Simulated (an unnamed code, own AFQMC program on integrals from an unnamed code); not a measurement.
# AlB (triplet): AFQMC on the coupled-cluster ladder, aug-cc-pVDZ

How near does AFQMC come to the top of the ladder for AlB (triplet)?

Method: aug-cc-pVDZ, frozen cores; program: unnamed code, Gaussian basis, and an in-house AFQMC program on its integrals; all values are calculated.

To be run: Full CI; PBE (unrestricted); r2SCAN (unrestricted); PBE0 (unrestricted); B3LYP (unrestricted); wB97M-V (unrestricted); B2PLYP (unrestricted); CCSD(T) on UHF; Full CI; CCSDT(Q) on UHF; CCSD(T) on UHF; CCSD(T) on UHF; PBE (unrestricted); r2SCAN (unrestricted); PBE0 (unrestricted); B3LYP (unrestricted); wB97M-V (unrestricted); B2PLYP (unrestricted); Phaseless AFQMC, CISD trial on UHF; Phaseless AFQMC, single-determinant trial on UHF; Free-projection AFQMC, CISD trial on UHF.

2 further runs of the same task are left out: 2 that didn't finish.

## 1. The system

The geometry is a PBE0/def2-TZVP stationary point (not a proven minimum).

2 atoms, charge 0, spin multiplicity 3.

Atoms are counted from 1 here; the program's logs count them from 0.

Bond lengths: B1–Al2 2.023 Å.

## 2. Full CI

Contents of in.yaml:

```yaml
crystal:
  periodic: [false, false, false]
  atoms:
    - {symbol: B, position_ang: [0.000000, 0.000000, 0.000000]}
    - {symbol: Al, position_ang: [0.000000, 0.000000, 2.023407]}
basis:
  gaussian: {orbitals: aug-cc-pVDZ}
magnetization: {spin_polarized: false, initial_magnetization: 2}
correlation: {method: fci, electrons: outside_noble_gas}
```

Command:

```sh
dft run in.yaml --threads 1 --pin off --events-out ev --progress --plain --max-ram 24576MiB --backend cuda --devices 0, --max-vram 18GiB
```

Standard output, shortened:

```text
Functional definition: HF
  name "HF"
  cite "Fock, Z. Phys. 61, 126 (1930) doi:10.1007/BF01340294"
  parent pbe
[...]
833 factors; integrals over basis functions are off by at most 2.4e-7 eV
[...]
mean field -7250.18788710 eV, -266.4394904970 hartree, gradient 1.3e-6 eV, S^2 2.000000; 13 other end points of the search recorded, 0 dependent functions left out
[...]
determinant -7250.18788710 eV, -266.4394904970 hartree, with singles and doubles -7253.44643500 eV, -266.5592399238 hartree
determinant -7249.80169970 eV, -266.4252983719 hartree, with singles and doubles -7253.60489098 eV, -266.5650630737 hartree
determinant -7247.94407710 eV, -266.3570320003 hartree, with singles and doubles -7251.25414271 eV, -266.4786746679 hartree
determinant -7250.18788710 eV, -266.4394904970 hartree, with singles and doubles -7253.44945305 eV, -266.5593508350 hartree
determinant -7249.80169970 eV, -266.4252983719 hartree, with singles and doubles -7253.58631976 eV, -266.5643805937 hartree
unrestricted determinant -7250.44129227 eV, -266.4488029652 hartree, S^2 2.5038
6 core orbitals not correlated: weight in the atoms' cores, before any rotation towards them, 1.000 or more for the frozen orbitals, at most 0.000 for the correlated occupied ones
reference -7250.18788710 eV, -266.4394904970 hartree; 4, 2 occupied and 40, 42 virtual orbitals, 833 factors
state -7253.92497769 eV, -266.5768260432 hartree
6 core orbitals not correlated: weight in the atoms' cores, before any rotation towards them, 1.000 or more for the frozen orbitals, at most 0.000 for the correlated occupied ones
state -7253.92620166 eV, -266.5768710231 hartree
Total energy: -7253.92620166 eV, -266.5768710231 hartree
```

Wall time 66 s (1 × NVIDIA H100 80GB HBM3 with 1 thread of AMD EPYC 7R13 (Zen 3), shared host); peak host memory 0.89 GiB.

From the report: 43,795,880 determinants, symmetry A2.

## 3. PBE (unrestricted)

Contents of in.yaml:

```yaml
crystal:
  periodic: [false, false, false]
  atoms:
    - {symbol: B, position_ang: [0.000000, 0.000000, 0.000000]}
    - {symbol: Al, position_ang: [0.000000, 0.000000, 2.023407]}
basis:
  gaussian: {orbitals: aug-cc-pVDZ}
magnetization: {spin_polarized: true, initial_magnetization: 2}
hamiltonian: {xc: {name: PBE}}
output: {orbitals: {seedname: orbitals}}
```

Command:

```sh
dft run in.yaml --threads 1 --pin off --events-out ev --progress --plain --max-ram 8192MiB --backend cpu
```

Standard output:

```text
Functional definition: PBE
  name "PBE"
  cite "Perdew, Burke & Ernzerhof, Phys. Rev. Lett. 77, 3865 (1996) doi:10.1103/PhysRevLett.77.3865"
  parent pbe
  parameter kappa = 0.804
  parameter beta = 0.06672455060314922
  exchange = pbe_x(kappa = kappa, mu = beta*pi^2/3)
  correlation = pbe_c(beta = beta)
505 factors; their error is unknown
mean field evaluation 1: about -7255.8568 eV, gradient 2.7e1 eV
mean field evaluation 2: about -7222.5829 eV, gradient 4.7e1 eV
mean field evaluation 4: about -7262.6335 eV, gradient 6.5e0 eV
mean field evaluation 8: about -7263.1894 eV, gradient 8.5e-2 eV
mean field evaluation 16: about -7263.1661 eV, gradient 5.2e-4 eV
mean field evaluation 32: about -7262.7602 eV, gradient 5.5e-6 eV
mean field -7263.16607427 eV, -266.9164300786 hartree, gradient 5.9e-6 eV, S^2 2.065914; 6 other end points of the search recorded, 0 dependent functions left out
reference -7263.16612315 eV, -266.9164318750 hartree; 10, 8 occupied and 40, 42 virtual orbitals, 505 factors
Total energy: -7263.16612315 eV, -266.9164318750 hartree
```

It took 2.1 s on 1 thread of AMD EPYC 7R13 (Zen 3), shared host; peak memory 0.73 GiB.

From the report: ⟨S²⟩ of the determinant 2.066 (pure triplet: 2.00).

## 4. r2SCAN (unrestricted)

Edit in.yaml of step 3 so:

```diff
@@ -8,3 +8,2 @@
 magnetization: {spin_polarized: true, initial_magnetization: 2}
-hamiltonian: {xc: {name: PBE}}
-output: {orbitals: {seedname: orbitals}}
+hamiltonian: {xc: {name: r2SCAN}}
```

Launched as before.

Standard output, shortened:

```text
Functional definition: r2SCAN
  name "r2SCAN"
  cite "Furness, Kaplan, Ning, Perdew & Sun, J. Phys. Chem. Lett. 11, 8208 (2020) doi:10.1021/acs.jpclett.0c02405"
  cite "Furness, Kaplan, Ning, Perdew & Sun, J. Phys. Chem. Lett. 11, 9248 (2020) doi:10.1021/acs.jpclett.0c03077"
  parent r2scan
[...]
505 factors; their error is unknown
[...]
mean field -7266.72949522 eV, -267.0473833833 hartree, gradient 1.5e-5 eV, S^2 2.323544; 10 other end points of the search recorded, 0 dependent functions left out
reference -7266.72951627 eV, -267.0473841567 hartree; 10, 8 occupied and 40, 42 virtual orbitals, 505 factors
Total energy: -7266.72951627 eV, -267.0473841567 hartree
```

It took 7.5 s on 1 thread of AMD EPYC 7R13 (Zen 3), shared host; peak memory 0.73 GiB.

From the report: ⟨S²⟩ of the determinant 2.324 (pure triplet: 2.00).

## 5. PBE0 (unrestricted)

Edit in.yaml of step 4 so:

```diff
@@ -8,2 +8,3 @@
 magnetization: {spin_polarized: true, initial_magnetization: 2}
-hamiltonian: {xc: {name: r2SCAN}}
+hamiltonian: {xc: {name: PBE0}}
+output: {orbitals: {seedname: orbitals}}
```

Launched as before.

Standard output:

```text
Functional definition: PBE0
  name "PBE0"
  cite "Adamo & Barone, J. Chem. Phys. 110, 6158 (1999) doi:10.1063/1.478522"
  cite "Perdew, Burke & Ernzerhof, Phys. Rev. Lett. 77, 3865 (1996) doi:10.1103/PhysRevLett.77.3865"
  parent pbe
  parameter a = 0.25
  parameter kappa = 0.804
  parameter beta = 0.06672455060314922
  exchange = (1 - a)*pbe_x(kappa = kappa, mu = beta*pi^2/3) + a*exact_x
  correlation = pbe_c(beta = beta)
525 factors; their error is unknown
mean field evaluation 1: about -7260.9007 eV, gradient 1.6e1 eV
mean field evaluation 2: about -7250.8993 eV, gradient 3.0e1 eV
mean field evaluation 4: about -7263.6482 eV, gradient 1.7e0 eV
mean field evaluation 8: about -7263.7207 eV, gradient 1.8e-1 eV
mean field evaluation 16: about -7263.7754 eV, gradient 1.1e-3 eV
mean field evaluation 32: about -7263.5734 eV, gradient 2.2e0 eV
mean field -7263.77536678 eV, -266.9388211654 hartree, gradient 7.1e-6 eV, S^2 2.209659; 3 other end points of the search recorded, 0 dependent functions left out
reference -7263.77540242 eV, -266.9388224752 hartree; 10, 8 occupied and 40, 42 virtual orbitals, 525 factors
Total energy: -7263.77540242 eV, -266.9388224752 hartree
```

It took 2.1 s on 1 thread of AMD EPYC 7R13 (Zen 3), shared host; peak memory 0.73 GiB.

From the report: ⟨S²⟩ of the determinant 2.210 (pure triplet: 2.00).

## 6. B3LYP (unrestricted)

Edit in.yaml of step 5 so:

```diff
@@ -8,3 +8,2 @@
 magnetization: {spin_polarized: true, initial_magnetization: 2}
-hamiltonian: {xc: {name: PBE0}}
-output: {orbitals: {seedname: orbitals}}
+hamiltonian: {xc: {name: B3LYP}}
```

The command is unchanged.

Standard output, shortened:

```text
Functional definition: B3LYP
  name "B3LYP"
  cite "Stephens, Devlin, Chabalowski & Frisch, J. Phys. Chem. 98, 11623 (1994) doi:10.1021/j100096a001"
  cite "Becke, Phys. Rev. A 38, 3098 (1988) doi:10.1103/PhysRevA.38.3098"
  cite "Lee, Yang & Parr, Phys. Rev. B 37, 785 (1988) doi:10.1103/PhysRevB.37.785"
  cite "Vosko, Wilk & Nusair, Can. J. Phys. 58, 1200 (1980) doi:10.1139/p80-159"
[...]
520 factors; their error is unknown
[...]
mean field -7268.45514435 eV, -267.1107998192 hartree, gradient 6.4e-6 eV, S^2 2.068413; 6 other end points of the search recorded, 0 dependent functions left out
reference -7268.45534437 eV, -267.1108071698 hartree; 10, 8 occupied and 40, 42 virtual orbitals, 520 factors
Total energy: -7268.45534437 eV, -267.1108071698 hartree
```

Run time: 4.1 s. Hardware: 1 thread of AMD EPYC 7R13 (Zen 3), shared host; peak memory 0.73 GiB.

From the report: ⟨S²⟩ of the determinant 2.068 (pure triplet: 2.00).

## 7. wB97M-V (unrestricted)

Edit in.yaml of step 6 so:

```diff
@@ -8,2 +8,3 @@
 magnetization: {spin_polarized: true, initial_magnetization: 2}
-hamiltonian: {xc: {name: B3LYP}}
+hamiltonian: {xc: {name: wB97M-V}}
+output: {orbitals: {seedname: orbitals}}
```

Same command.

Standard output, shortened:

```text
Functional definition: wB97M-V
  name "wB97M-V"
  cite "Mardirossian & Head-Gordon, J. Chem. Phys. 144, 214110 (2016) doi:10.1063/1.4952647"
  cite "Becke, J. Chem. Phys. 107, 8554 (1997) doi:10.1063/1.475007"
  cite "Vydrov & Van Voorhis, J. Chem. Phys. 133, 244103 (2010) doi:10.1063/1.3521275"
  # Of w^i u^j: cxij and so on, Table III.
[...]
  gx(w, u) = 1 - cx + cx01*u + cx10*w
  gss(w, u) = css00 + css04*u^4 + css10*w + css20*w^2 + css43*w^4*u^3
  gos(w, u) = cos00 + cos10*w + (cos20 + cos21*u)*w^2 + (cos60 + cos61*u)*w^6
[...]
      + integral(e_c_pw_mod_opposite_spin*gos(b97_w_opposite, b97_u_opposite)) + vv10(b, c)
512 factors; their error is unknown
245 factors; integrals over basis functions are off by at most 9.2e-6 eV
[...]
mean field -7267.07176976 eV, -267.0599617404 hartree, gradient 6.3e-6 eV, S^2 2.050669; 3 other end points of the search recorded, 0 dependent functions left out
reference -7267.07181976 eV, -267.0599635779 hartree; 10, 8 occupied and 40, 42 virtual orbitals, 512 factors
Total energy: -7267.07181976 eV, -267.0599635779 hartree
```

Wall time 8 s (1 thread of AMD EPYC 7R13 (Zen 3), shared host); peak memory 0.73 GiB.

From the report: ⟨S²⟩ of the determinant 2.051 (pure triplet: 2.00).

## 8. B2PLYP (unrestricted)

Edit in.yaml of step 7 so:

```diff
@@ -8,3 +8,3 @@
 magnetization: {spin_polarized: true, initial_magnetization: 2}
-hamiltonian: {xc: {name: wB97M-V}}
-output: {orbitals: {seedname: orbitals}}
+hamiltonian: {xc: {name: B2PLYP}}
+correlation: {electrons: outside_noble_gas}
```

Same command.

Standard output, shortened:

```text
Functional definition: B2PLYP
  name "B2PLYP"
  cite "Grimme, J. Chem. Phys. 124, 034108 (2006) doi:10.1063/1.2148954"
  cite "Becke, Phys. Rev. A 38, 3098 (1988) doi:10.1103/PhysRevA.38.3098"
  cite "Lee, Yang & Parr, Phys. Rev. B 37, 785 (1988) doi:10.1103/PhysRevB.37.785"
[...]
503 factors; integrals over basis functions are off by at most 6.5e-4 eV
[...]
mean field -7262.82702389 eV, -266.9039702070 hartree, gradient 5.3e-6 eV, S^2 2.172726; 7 other end points of the search recorded, 0 dependent functions left out
6 core orbitals not correlated: weight in the atoms' cores, before any rotation towards them, 1.000 or more for the frozen orbitals, at most 0.000 for the correlated occupied ones
reference -7262.82714774 eV, -266.9039747583 hartree; 4, 2 occupied and 40, 42 virtual orbitals, 503 factors
second order -3.22479318 eV of doubles, -0.00000000 eV of singles
Total energy: -7263.69784189 eV, -266.9359721784 hartree
```

Run time: 6.5 s. Hardware: 1 thread of AMD EPYC 7R13 (Zen 3), shared host; peak memory 0.73 GiB.

From the report: ⟨S²⟩ of the determinant 2.173 (pure triplet: 2.00).

## 9. CCSD(T) on UHF

Edit in.yaml of step 8 so:

```diff
@@ -8,3 +8,2 @@
 magnetization: {spin_polarized: true, initial_magnetization: 2}
-hamiltonian: {xc: {name: B2PLYP}}
-correlation: {electrons: outside_noble_gas}
+correlation: {method: ccsd_t, electrons: outside_noble_gas, hamiltonian_folder: ham}
```

Command:

```sh
dft run in.yaml --threads 1 --pin off --events-out ev --progress --plain --max-ram 24576MiB --backend cuda --devices 0, --max-vram 18GiB
```

Standard output, shortened:

```text
Functional definition: HF
  name "HF"
  cite "Fock, Z. Phys. 61, 126 (1930) doi:10.1007/BF01340294"
  parent pbe
[...]
503 factors; integrals over basis functions are off by at most 6.5e-4 eV
[...]
mean field -7250.44128041 eV, -266.4488025293 hartree, gradient 8.3e-6 eV, S^2 2.503808; 21 other end points of the search recorded, 0 dependent functions left out
determinant -7250.44128041 eV, -266.4488025293 hartree, with singles and doubles -7253.45916385 eV, -266.5597077004 hartree
determinant -7250.37232888 eV, -266.4462686076 hartree, with singles and doubles -7253.50195172 eV, -266.5612801256 hartree
determinant -7250.27350577 eV, -266.4426369252 hartree, with singles and doubles -7253.45340326 eV, -266.5594960025 hartree
determinant -7249.87027319 eV, -266.4278184012 hartree, with singles and doubles -7253.42894046 eV, -266.5585970112 hartree
[...]
determinant -7250.27350577 eV, -266.4426369252 hartree, with singles and doubles -7253.45388155 eV, -266.5595135794 hartree
determinant -7249.87027319 eV, -266.4278184012 hartree, with singles and doubles -7253.47793172 eV, -266.5603974069 hartree
determinant -7249.86727192 eV, -266.4277081064 hartree, with singles and doubles -7253.49788813 eV, -266.5611307914 hartree
determinant -7249.82504726 eV, -266.4261563788 hartree, with singles and doubles -7253.57241729 eV, -266.5638696873 hartree
6 core orbitals not correlated: weight in the atoms' cores, before any rotation towards them, 1.000 or more for the frozen orbitals, at most 0.000 for the correlated occupied ones
reference -7249.82504726 eV, -266.4261563788 hartree; 4, 2 occupied and 40, 42 virtual orbitals, 503 factors
second order -2.71440010 eV of doubles, -0.00000000 eV of singles
cycle   1  -3.74737062 eV  change   -5.9e-7 eV  update   6.1e-6
perturbative correction -0.25770812 eV, -0.0094705987 hartree
Total energy: -7253.83012599 eV, -266.5733403076 hartree
```

Wall time 32 s (1 × NVIDIA H100 80GB HBM3 with 1 thread of AMD EPYC 7R13 (Zen 3), shared host); peak host memory 0.84 GiB.

From the report: ⟨S²⟩ of the determinant 2.130 (pure triplet: 2.00); correlation -4.0051 eV; T1 0.082; largest double amplitude 0.14.

This run also writes the integrals to the folder ham.

## 10. Full CI

Contents of in.yaml:

```yaml
hamiltonian:
  integrals:
    folder: ../ham
correlation: {method: fci}
```

Launched as before.

Standard output:

```text
Functional definition: HF
  name "HF"
  cite "Fock, Z. Phys. 61, 126 (1930) doi:10.1007/BF01340294"
  parent pbe
  exchange = exact_x
  correlation = 0
reference -7249.82504726 eV, -266.4261563788 hartree; 4, 2 occupied and 40, 42 virtual orbitals, 503 factors
state -7253.92667750 eV, -266.5768885100 hartree
Total energy: -7253.92667750 eV, -266.5768885100 hartree
```

Run time: 57 s. Hardware: 1 × NVIDIA H100 80GB HBM3 with 1 thread of AMD EPYC 7R13 (Zen 3), shared host; peak host memory 1.2 GiB.

From the report: 32,092,620 determinants.

## 11. CCSDT(Q) on UHF

Contents of in.yaml:

```yaml
crystal:
  periodic: [false, false, false]
  atoms:
    - {symbol: B, position_ang: [0.000000, 0.000000, 0.000000]}
    - {symbol: Al, position_ang: [0.000000, 0.000000, 2.023407]}
basis:
  gaussian: {orbitals: aug-cc-pVDZ}
magnetization: {spin_polarized: true, initial_magnetization: 2}
correlation: {method: ccsdt_q, electrons: outside_noble_gas}
```

Launched as before.

Standard output, shortened:

```text
Functional definition: HF
  name "HF"
  cite "Fock, Z. Phys. 61, 126 (1930) doi:10.1007/BF01340294"
  parent pbe
[...]
833 factors; integrals over basis functions are off by at most 2.4e-7 eV
[...]
mean field -7250.44129228 eV, -266.4488029655 hartree, gradient 7.0e-6 eV, S^2 2.503808; 21 other end points of the search recorded, 0 dependent functions left out
determinant -7250.44129228 eV, -266.4488029655 hartree, with singles and doubles -7253.45917608 eV, -266.5597081498 hartree
determinant -7250.37234014 eV, -266.4462690212 hartree, with singles and doubles -7253.50196256 eV, -266.5612805239 hartree
determinant -7250.27351739 eV, -266.4426373521 hartree, with singles and doubles -7253.45341540 eV, -266.5594964487 hartree
determinant -7249.87028505 eV, -266.4278188370 hartree, with singles and doubles -7253.42895223 eV, -266.5585974437 hartree
[...]
determinant -7249.87028505 eV, -266.4278188370 hartree, with singles and doubles -7253.47794521 eV, -266.5603979026 hartree
determinant -7249.86728381 eV, -266.4277085436 hartree, with singles and doubles -7253.49790068 eV, -266.5611312525 hartree
determinant -7249.82505970 eV, -266.4261568360 hartree, with singles and doubles -7253.57242797 eV, -266.5638700799 hartree
[...]
6 core orbitals not correlated: weight in the atoms' cores, before any rotation towards them, 1.000 or more for the frozen orbitals, at most 0.000 for the correlated occupied ones
reference -7249.82505970 eV, -266.4261568360 hartree; 4, 2 occupied and 40, 42 virtual orbitals, 833 factors
second order -2.71439745 eV of doubles, -0.00000000 eV of singles
cycle   1  -3.26062626 eV  change   -5.5e-1 eV  update   1.2e-1
[...]
cycle  27  -4.07491232 eV  change    3.6e-7 eV  update   3.6e-7
perturbative correction -0.02496882 eV, -0.0009175872 hartree
Total energy: -7253.92494084 eV, -266.5768246890 hartree
```

Wall time 12 s (1 × NVIDIA H100 80GB HBM3 with 1 thread of AMD EPYC 7R13 (Zen 3), shared host); peak host memory 0.85 GiB.

From the report: ⟨S²⟩ of the determinant 2.130 (pure triplet: 2.00); correlation -4.0999 eV; T1 0.089; largest double amplitude 0.17.

## 12. CCSD(T) on UHF

Contents of in.yaml:

```yaml
crystal:
  periodic: [false, false, false]
  atoms:
    - {symbol: B, position_ang: [0.000000, 0.000000, 0.000000]}
    - {symbol: Al, position_ang: [0.000000, 0.000000, 2.023407]}
basis:
  gaussian: {orbitals: "def2-TZVPPD.json"}
magnetization: {spin_polarized: true, initial_magnetization: 2}
correlation: {method: ccsd_t, electrons: outside_noble_gas}
```

Same command.

Standard output, shortened:

```text
Functional definition: HF
  name "HF"
  cite "Fock, Z. Phys. 61, 126 (1930) doi:10.1007/BF01340294"
  parent pbe
[...]
508 factors; integrals over basis functions are off by at most 1.2e-3 eV
[...]
mean field -7250.61140768 eV, -266.4550545913 hartree, gradient 1.8e-6 eV, S^2 2.508092; 23 other end points of the search recorded, 0 dependent functions left out
determinant -7250.61140768 eV, -266.4550545913 hartree, with singles and doubles -7253.98269496 eV, -266.5789471139 hartree
determinant -7250.52900033 eV, -266.4520261769 hartree, with singles and doubles -7254.00768647 eV, -266.5798655349 hartree
determinant -7250.44444741 eV, -266.4489189147 hartree, with singles and doubles -7254.02448922 eV, -266.5804830245 hartree
determinant -7250.00587252 eV, -266.4328015848 hartree, with singles and doubles -7253.94280490 eV, -266.5774811811 hartree
[...]
determinant -7250.44444741 eV, -266.4489189147 hartree, with singles and doubles -7253.95148385 eV, -266.5778001265 hartree
determinant -7250.00587252 eV, -266.4328015848 hartree, with singles and doubles -7253.93084919 eV, -266.5770418167 hartree
determinant -7249.97062326 eV, -266.4315061983 hartree, with singles and doubles -7254.02442165 eV, -266.5804805412 hartree
6 core orbitals not correlated: weight in the atoms' cores, before any rotation towards them, 1.000 or more for the frozen orbitals, at most 0.000 for the correlated occupied ones
reference -7249.97062326 eV, -266.4315061983 hartree; 4, 2 occupied and 75, 77 virtual orbitals, 508 factors
second order -3.10827139 eV of doubles, -0.00000000 eV of singles
cycle   1  -4.05379870 eV  change   -3.2e-7 eV  update   9.2e-6
[...]
cycle   4  -4.05380165 eV  change    1.1e-7 eV  update   6.7e-6
perturbative correction -0.31204437 eV, -0.0114674191 hartree
Total energy: -7254.33646929 eV, -266.5919480804 hartree
```

Wall time 17 s (1 × NVIDIA H100 80GB HBM3 with 1 thread of AMD EPYC 7R13 (Zen 3), shared host); peak host memory 0.83 GiB.

From the report: ⟨S²⟩ of the determinant 2.142 (pure triplet: 2.00); correlation -4.3658 eV; T1 0.084; largest double amplitude 0.14.

(Continued in part 2 of 2.)
